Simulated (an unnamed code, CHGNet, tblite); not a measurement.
# How well does each level of theory give the lattice parameter c of tetradymite Bi2Te3?

Reference value: 30.497 Å (measured, temperature not stated, not corrected to a static lattice; as tabulated in Luo et al. (2012), arXiv:1308.1523).

```json
[
 {"level (code)": "GFN1-xTB (tblite)", "value (Å)": "28.995", "difference (%)": "-4.93"},
 {"level (code)": "CHGNet 0.3.0", "value (Å)": "37.626", "difference (%)": "+23"},
 {"level (code)": "LDA (unnamed code)", "value (Å)": "29.881", "difference (%)": "-2.02"},
 {"level (code)": "PBE (unnamed code)", "value (Å)": "32.058", "difference (%)": "+5.12"},
 {"level (code)": "revPBE (unnamed code)", "value (Å)": "41.193", "difference (%)": "+35"},
 {"level (code)": "PBE-D4 (unnamed code)", "value (Å)": "30.301", "difference (%)": "-0.64"},
 {"level (code)": "rVV10 (unnamed code)", "value (Å)": "31.051", "difference (%)": "+1.82"},
 {"level (code)": "r²SCAN-D4 (unnamed code)", "value (Å)": "31.609", "difference (%)": "+3.65"},
 {"level (code)": "PBE0 (unnamed code)", "value (Å)": "32.544", "difference (%)": "+6.71"}
]
```

Leaving aside CHGNet 0.3.0 (doubt noted below): The reference's temperature isn't stated, so close values are not ranked against it. Off by more than 1.75 %, or 2.45 % on the side where a correction would as a rule narrow the miss (bounds picked here): revPBE (+35 %), PBE0 (+6.71 %), PBE (+5.12 %), GFN1-xTB (-4.93 %), r²SCAN-D4 (+3.65 %), rVV10 (+1.82 %).

The measured value isn't corrected to a static lattice, so vibrations enter the comparison.  Density-functional levels without +SOC have no spin–orbit coupling. GFN1-xTB: the method was fitted mainly to molecules. GFN1-xTB: the run uses a supercell at the zone centre in place of a k mesh. CHGNet 0.3.0: the cell has another shape than the first-principles one, perhaps another minimum in the same group. CHGNet 0.3.0: the cell moved over 20 % in volume from its start. LDA: LDA has no dispersion term either, though it tends to give short spacings of layers, chains or molecules. PBE, revPBE: for a layered or molecular solid the relaxed cell lies over 5 % above the published volume, where the minimum can be shallow. PBE, revPBE, PBE0: the cell comes from a level without a dispersion term, which matters for the spacing of layers, chains or molecules. Cutoffs and k meshes differ between the levels. The unnamed code's density-functional and Hartree–Fock values are scalar-relativistic unless marked +SOC, with PAW data made under PBE.

Machine-learned potentials (CHGNet 0.3.0) are trained on DFT data: a solid inside that data is no test of them.

Differences are worked out from the printed values.

The unnamed code is an electronic-structure program.
